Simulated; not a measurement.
Zinc-blende AlAs was calculated with r²SCAN0 (plane waves, PAW).

Settings: plane-wave cutoff 520 eV, 8×8×8 k mesh, Fermi–Dirac smearing 0.01 eV, scalar-relativistic PAW data made under PBE.

Results at a series of volumes:

```
V (Å³/atom)  E − E_lowest (meV/atom)  P (GPa)
-----------  -----------------------  -------
21.433                         16.80     4.81
21.998                          4.31     2.33
22.562                          0.00     0.16
22.955                          1.30    -1.21
23.690                         12.09    -3.44
```

### Question
Estimate the bulk modulus from the pressures at 21.998 and 22.955 Å³/atom, and compare it with a fit to all energies.

### Answer
B = −V dP/dV. Between V = 21.998 and 22.955 Å³/atom, dP/dV = (-1.21 − (2.33))/(22.955 − 21.998) = -3.70 GPa per Å³/atom; at the midpoint 22.477 Å³/atom this gives B ≈ 83.1 GPa. The third-order Birch–Murnaghan fit gives V0 = 22.606 Å³/atom, B0 = 80.9 GPa, B′ = 4.1, which lies 3 % below that estimate.

Measured, for comparison: bulk modulus 75 GPa (0 K value with the zero-point phonon effect removed; as tabulated in Mejia-Rodriguez and Trickey (2018), arXiv:1807.09216); equilibrium volume per atom 22.53 Å³/atom (static lattice: zero-point anharmonic expansion removed; as tabulated in Mejia-Rodriguez and Trickey (2018), arXiv:1807.09216). Computed (rounded) less measured: bulk modulus +8 %, equilibrium volume per atom +0.4 %.

Static lattice: no zero-point or thermal effects.
